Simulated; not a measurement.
In plane-wave PAW PBE, Sr in the fcc (Cu type) structure (Fm-3m) relaxes to a = 6.027 Å. Sr has 12 nearest neighbours from 4.26 Å (cuboctahedral).

Electronic character: metallic (no gap).

Measured, for comparison: a (Å) 6.045 [static lattice; 0 K; as given in Gábor I. Csonka, John P. Perdew, Adrienn Ruzsinszky et al., Physical Review B (2009), arXiv:0903.4037] against 6.027. The calculation is for a static lattice.

The cell was relaxed with PBE under the symmetry of its start. Scalar-relativistic: spin–orbit coupling is off unless named, which matters more the heavier the elements.

Potentials: the later of the program's two PAW sets.
